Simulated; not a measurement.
# AlNH (doublet): trial inputs and their diagnosis at distance N2–H3 = 1.110 Å

4 inputs are run for AlNH (doublet) as typed; the log has to tell whether the result can be used and what must change.

Method: the settings change from run to run; program: unnamed code, Gaussian basis.

18 further runs of the same task are left out: 1 for a mislabelled method, 1 for a known fault of the program, 15 that didn't finish, 1 set aside as unsound or not needed.

### Step 1. The system

The geometry derives from a PBE0/def2-TZVP stationary point (not a proven minimum). One bond is set to the value named and the two fragments are kept rigid.

3 atoms, charge 0, spin multiplicity 2.

Atoms are counted from 1 here; the program's logs count them from 0.

Bond lengths: Al1–N2 1.737 Å, N2–H3 1.110 Å. Angles: Al1–N2–H3 130.8°.

### Step 2. Attempt 1

Input file in.yaml:

```yaml
crystal:
  periodic: [false, false, false]
  atoms:
    - {symbol: Al, position_ang: [0.000000, 0.031096, 0.638125]}
    - {symbol: N, position_ang: [0.000000, -0.108241, -1.093705]}
    - {symbol: H, position_ang: [0.000000, 0.671751, -1.883459]}
basis:
  gaussian: {orbitals: 6-31G, point_charges: [{charge: 1.00, position_ang: [3.355, 0.923, -0.642]}]}
magnetization: {spin_polarized: false, initial_magnetization: 1}
correlation: {method: fic_mrcisd_q_relaxed, electrons: outside_noble_gas, active_space: {window: {electrons: 7, orbitals: 4}, states: [{multiplicity: 2, weights: [0.5, 1, 1, 0.5]}]}}
scf: {lower_state_search: light}
```

Run with:

```
dft run in.yaml --threads 1 --pin off --events-out ev --progress --plain --max-ram 2393MiB
```

The program printed:

```text
Functional definition: HF
  name "HF"
  cite "Fock, Z. Phys. 61, 126 (1930) doi:10.1007/BF01340294"
  parent pbe
  exchange = exact_x
  correlation = 0
512 factors; integrals over basis functions are off by at most 1.4e-7 eV
mean field evaluation 1: about -8071.4999 eV, gradient 4.0e1 eV
mean field evaluation 2: about -8071.5029 eV, gradient 4.0e1 eV
mean field evaluation 4: about -8076.6926 eV, gradient 3.3e0 eV
mean field evaluation 8: about -8076.6078 eV, gradient 3.6e0 eV
mean field evaluation 16: about -8077.6143 eV, gradient 3.4e-2 eV
mean field evaluation 32: about -8077.5764 eV, gradient 1.4e0 eV
mean field evaluation 64: about -8077.3349 eV, gradient 4.3e0 eV
mean field -8077.61435417 eV, -296.8468523119 hartree, gradient 3.2e-6 eV, S^2 0.750000; 8 other end points of the search recorded, 0 dependent functions left out
[... 1 line left out ...]
state -8077.31240382 eV, -296.8357558416 hartree
state -8077.02885549 eV, -296.8253356324 hartree
state -8074.48541696 eV, -296.7318659905 hartree
state -8070.93825541 eV, -296.6015102077 hartree
contracted CI cycle   1: correlation 0.00000000 eV, 0.0000000000 hartree, residual 1.54e1 eV
contracted CI cycle   2: correlation -3.48111133 eV, -0.1279284817 hartree, residual 4.02e0 eV
contracted CI cycle   3: correlation -3.86745359 eV, -0.1421262979 hartree, residual 1.81e0 eV
contracted CI cycle   4: correlation -3.94322176 eV, -0.1449107269 hartree, residual 8.91e-1 eV
contracted CI cycle   5: correlation -3.96173635 eV, -0.1455911257 hartree, residual 2.89e-1 eV
contracted CI cycle   6: correlation -3.96393164 eV, -0.1456718010 hartree, residual 1.11e-1 eV
contracted CI cycle   7: correlation -3.96425192 eV, -0.1456835709 hartree, residual 4.68e-2 eV
contracted CI cycle   8: correlation -3.96431095 eV, -0.1456857401 hartree, residual 2.03e-2 eV
contracted CI cycle   9: correlation -3.96432098 eV, -0.1456861087 hartree, residual 1.02e-2 eV
contracted CI cycle  10: correlation -3.96432414 eV, -0.1456862250 hartree, residual 4.42e-3 eV
contracted CI cycle  11: correlation -3.96432463 eV, -0.1456862431 hartree, residual 1.63e-3 eV
contracted CI cycle  12: correlation -3.96432471 eV, -0.1456862460 hartree, residual 6.62e-4 eV
state -8077.31240382 eV, -296.8357558416 hartree; corrected -8081.69779356 eV, -296.9969159419 hartree
contracted CI cycle   1: correlation 0.00000000 eV, 0.0000000000 hartree, residual 1.50e1 eV
contracted CI cycle   2: correlation -3.35806771 eV, -0.1234067122 hartree, residual 3.58e0 eV
contracted CI cycle   3: correlation -3.68776992 eV, -0.1355230448 hartree, residual 1.49e0 eV
contracted CI cycle   4: correlation -3.73412382 eV, -0.1372265194 hartree, residual 6.38e-1 eV
contracted CI cycle   5: correlation -3.74467665 eV, -0.1376143285 hartree, residual 3.05e-1 eV
contracted CI cycle   6: correlation -3.74732530 eV, -0.1377116647 hartree, residual 1.45e-1 eV
contracted CI cycle   7: correlation -3.74787942 eV, -0.1377320282 hartree, residual 7.07e-2 eV
contracted CI cycle   8: correlation -3.74806666 eV, -0.1377389093 hartree, residual 3.87e-2 eV
contracted CI cycle   9: correlation -3.74811347 eV, -0.1377406295 hartree, residual 1.98e-2 eV
contracted CI cycle  10: correlation -3.74812591 eV, -0.1377410865 hartree, residual 8.90e-3 eV
contracted CI cycle  11: correlation -3.74812825 eV, -0.1377411725 hartree, residual 4.65e-3 eV
contracted CI cycle  12: correlation -3.74812880 eV, -0.1377411927 hartree, residual 2.57e-3 eV
contracted CI cycle  13: correlation -3.74812896 eV, -0.1377411988 hartree, residual 1.04e-3 eV
state -8077.02885549 eV, -296.8253356324 hartree; corrected -8081.14124423 eV, -296.9764631311 hartree
contracted CI cycle   1: correlation 0.00000000 eV, 0.0000000000 hartree, residual 1.69e1 eV
contracted CI cycle   2: correlation -4.42197182 eV, -0.1625044672 hartree, residual 4.86e0 eV
contracted CI cycle   3: correlation -5.12537506 eV, -0.1883540592 hartree, residual 2.01e0 eV
contracted CI cycle   4: correlation -5.26618213 eV, -0.1935286239 hartree, residual 1.07e0 eV
[... 266 lines left out ...]
contracted CI cycle 255: correlation 4.14187894 eV, 0.1522112435 hartree, residual 2.16e1 eV
contracted CI cycle 256: correlation 4.56365189 eV, 0.1677111135 hartree, residual 2.17e1 eV
contracted CI cycle 257: correlation -4.39082099 eV, -0.1613596952 hartree, residual 2.05e0 eV
contracted CI cycle 258: correlation 4.56608540 eV, 0.1678005436 hartree, residual 2.17e1 eV
contracted CI cycle 259: correlation -4.39107462 eV, -0.1613690159 hartree, residual 2.06e0 eV
contracted CI cycle 260: correlation 4.56701338 eV, 0.1678346462 hartree, residual 2.17e1 eV
contracted CI cycle 261: correlation -4.39128605 eV, -0.1613767856 hartree, residual 2.07e0 eV
contracted CI cycle 262: correlation 4.56762407 eV, 0.1678570887 hartree, residual 2.17e1 eV
contracted CI cycle 263: correlation -4.39143931 eV, -0.1613824180 hartree, residual 2.08e0 eV
contracted CI cycle 264: correlation 4.56795729 eV, 0.1678693343 hartree, residual 2.17e1 eV
contracted CI cycle 265: correlation -4.39153090 eV, -0.1613857838 hartree, residual 2.09e0 eV
contracted CI cycle 266: correlation 4.56810880 eV, 0.1678749020 hartree, residual 2.18e1 eV
contracted CI cycle 267: correlation -4.39157578 eV, -0.1613874332 hartree, residual 2.10e0 eV
contracted CI cycle 268: correlation 4.56816754 eV, 0.1678770607 hartree, residual 2.18e1 eV
contracted CI cycle 269: correlation -4.39159416 eV, -0.1613881086 hartree, residual 2.10e0 eV
contracted CI cycle 270: correlation 4.56818771 eV, 0.1678778018 hartree, residual 2.18e1 eV
contracted CI cycle 271: correlation -4.39160070 eV, -0.1613883489 hartree, residual 2.11e0 eV
contracted CI cycle 272: correlation 4.56819408 eV, 0.1678780362 hartree, residual 2.18e1 eV
contracted CI cycle 273: correlation -4.39160281 eV, -0.1613884266 hartree, residual 2.11e0 eV
contracted CI cycle 274: correlation 4.56819600 eV, 0.1678781066 hartree, residual 2.18e1 eV
contracted CI cycle 275: correlation -4.39160345 eV, -0.1613884502 hartree, residual 2.11e0 eV
contracted CI cycle 276: correlation 4.56819656 eV, 0.1678781272 hartree, residual 2.18e1 eV
contracted CI cycle 277: correlation -4.39160364 eV, -0.1613884572 hartree, residual 2.11e0 eV
contracted CI cycle 278: correlation 4.56819672 eV, 0.1678781331 hartree, residual 2.18e1 eV
contracted CI cycle 279: correlation -4.39160370 eV, -0.1613884592 hartree, residual 2.11e0 eV
contracted CI cycle 280: correlation 4.56819677 eV, 0.1678781348 hartree, residual 2.18e1 eV
contracted CI cycle 281: correlation -4.39160371 eV, -0.1613884597 hartree, residual 2.11e0 eV
contracted CI cycle 282: correlation 4.56819678 eV, 0.1678781353 hartree, residual 2.18e1 eV
contracted CI cycle 283: correlation -4.39160372 eV, -0.1613884599 hartree, residual 2.11e0 eV
contracted CI cycle 284: correlation 4.56819679 eV, 0.1678781354 hartree, residual 2.18e1 eV
contracted CI cycle 285: correlation -4.39160372 eV, -0.1613884600 hartree, residual 2.11e0 eV
contracted CI cycle 286: correlation 4.56819679 eV, 0.1678781355 hartree, residual 2.18e1 eV
contracted CI cycle 287: correlation -4.39160372 eV, -0.1613884600 hartree, residual 2.11e0 eV
contracted CI cycle 288: correlation 4.56819679 eV, 0.1678781355 hartree, residual 2.18e1 eV
contracted CI cycle 289: correlation -4.39160372 eV, -0.1613884600 hartree, residual 2.11e0 eV
contracted CI cycle 290: correlation 4.56819679 eV, 0.1678781355 hartree, residual 2.18e1 eV
contracted CI cycle 291: correlation -4.39160372 eV, -0.1613884600 hartree, residual 2.11e0 eV
contracted CI cycle 292: correlation 4.56819679 eV, 0.1678781355 hartree, residual 2.18e1 eV
contracted CI cycle 293: correlation -4.39160372 eV, -0.1613884600 hartree, residual 2.11e0 eV
contracted CI cycle 294: correlation 4.56819679 eV, 0.1678781355 hartree, residual 2.18e1 eV
contracted CI cycle 295: correlation -4.39160372 eV, -0.1613884600 hartree, residual 2.11e0 eV
contracted CI cycle 296: correlation 4.56819679 eV, 0.1678781355 hartree, residual 2.18e1 eV
contracted CI cycle 297: correlation -4.39160372 eV, -0.1613884600 hartree, residual 2.11e0 eV
contracted CI cycle 298: correlation 4.56819679 eV, 0.1678781355 hartree, residual 2.18e1 eV
contracted CI cycle 299: correlation -4.39160372 eV, -0.1613884600 hartree, residual 2.11e0 eV
contracted CI cycle 300: correlation 4.56819679 eV, 0.1678781355 hartree, residual 2.18e1 eV
state -8070.93825541 eV, -296.6015102077 hartree; corrected -8064.30520124 eV, -296.3577499633 hartree
WARN: the results are in doubt because the state at -8070.93825541 eV, -296.6015102077 hartree has the weight 0.48 in contracted CI; more orbitals belong in the active space
WARN: the results are in doubt because the states' residual is 2.2e1 eV, above 1.5e-3 eV
Total energy: -8078.38833028 eV, -296.8752954095 hartree
In doubt: the state at -8070.93825541 eV, -296.6015102077 hartree has the weight 0.48 in contracted CI; more orbitals belong in the active space
In doubt: the states' residual is 2.2e1 eV, above 1.5e-3 eV
```

Run time: 2.3 s. Hardware: 1 thread of Arm Neoverse V1, shared host.

Diagnosis: The run did not converge.

### Step 3. Attempt 2

Input file in.yaml:

```yaml
crystal:
  periodic: [false, false, false]
  atoms:
    - {symbol: Al, position_ang: [0.000000, 0.031096, 0.638125]}
    - {symbol: N, position_ang: [0.000000, -0.108241, -1.093705]}
    - {symbol: H, position_ang: [0.000000, 0.671751, -1.883459]}
basis:
  gaussian: {orbitals: 6-31G}
magnetization: {spin_polarized: false, initial_magnetization: 2}
correlation: {active_space: {window: {electrons: 3, orbitals: 6}, states: [{multiplicity: 2, weights: [1, 1]}], root: 0}}
```

Launched as before.

The program printed:

```text
Error: a molecule whose nuclei and cores have a total charge of 21 cannot have a net charge of 0 together with 2 unpaired electrons
```

It took 0.03 s on 1 thread of Arm Neoverse V1, shared host.

Diagnosis: The run was refused. The number of unpaired electrons doesn't fit the electron count. Fix: make charge and initial_magnetization agree.

### Step 4. Attempt 3

Input file in.yaml:

```yaml
crystal:
  periodic: [false, false, false]
  atoms:
    - {symbol: Al, position_ang: [0.000000, 0.031096, 0.638125]}
    - {symbol: N, position_ang: [0.000000, -0.108241, -1.093705]}
    - {symbol: H, position_ang: [0.000000, 0.671751, -1.883459]}
basis:
  gaussian: {orbitals: 6-31G}
magnetization: {spin_polarized: false, initial_magnetization: 1}
hamiltonian: {xc: pbe}
correlation: {method: sc_nevpt2, electrons: all, active_space: {window: {electrons: 3, orbitals: 3}}}
accuracy: high
```

Same command.

The program printed:

```text
Error: invalid value for `correlation.active_space`: it starts from restricted Hartree–Fock orbitals; set hamiltonian.xc: hf without magnetization.spin_polarized
```

Wall time 0.03 s (1 thread of Arm Neoverse V1, shared host).

**Diagnosis.** The run was refused. An active space is asked on a functional's orbitals. Fix: start from Hartree-Fock.

### Step 5. Attempt 4

Input file in.yaml:

```yaml
crystal:
  periodic: [false, false, false]
  atoms:
    - {symbol: Al, position_ang: [0.000000, 0.031096, 0.638125]}
    - {symbol: N, position_ang: [0.000000, -0.108241, -1.093705]}
    - {symbol: H, position_ang: [0.000000, 0.671751, -1.883459]}
basis:
  gaussian: {orbitals: "6-31++G**"}
magnetization: {spin_polarized: false, initial_magnetization: 1}
hamiltonian: {pseudopotentials: {relativity: none}}
correlation: {method: ccsd_t, frozen_orbitals: {Al: 20}}
```

Launched as before.

The program printed:

```text
Functional definition: HF
  name "HF"
  cite "Fock, Z. Phys. 61, 126 (1930) doi:10.1007/BF01340294"
  parent pbe
  exchange = exact_x
  correlation = 0
Error: "frozen_orbitals" has no count for N
```

Run time: 0.03 s. Hardware: 1 thread of Arm Neoverse V1, shared host.

**Diagnosis.** The run was refused. The frozen-orbital counts are incomplete or too large. To mend it, leave frozen_orbitals out, or give each element a count that its core has.

### Step 6. Summary

```
attempt                         level          ended                                                            cause    time
      1  MRCISD+Q(relaxed)(7,4)/6-31G  not converged                                                      see the log   2.3 s
      2             CASSCF(3,6)/6-31G        refused  the number of unpaired electrons doesn't fit the electron count  0.03 s
      3             NEVPT2(3,3)/6-31G        refused              an active space is asked on a functional's orbitals  0.03 s
      4     CCSD(T) on ROHF/6-31++G**        refused            the frozen-orbital counts are incomplete or too large  0.03 s
```

1 not converged, 3 refused.
